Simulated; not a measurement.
Ladder of methods for the Born effective charge (magnitude) of rock-salt BaO

Reference value: 2.69 e (measured, temperature not stated, not corrected to a static lattice, magnitude, our sources range from 2.69 to 2.97; as tabulated in Posternak et al. (1997), arXiv:cond-mat/9702086).

```tsv
level (code)	value (e)	cell (Å³/atom)	difference (%)
LDA	2.80	20.06	+4.1
PBE	2.73	21.65	+1.5
PBEsol	2.78	20.68	+3.3
```

Any of these levels can be the nearest once the reference is moved by up to 10.4 % (a margin picked here for doubts on the reference and the settings, and for temperature and zero-point motion) and values within 1.0 % count as equal.

The measured value isn't corrected to a static lattice, so vibrations enter the comparison.  Each level is taken at its own relaxed cell. The program's density-functional and Hartree–Fock values are scalar-relativistic unless marked +SOC, with PAW data made under PBE.

Differences are worked out from the printed values.

The program is a first-principles code.
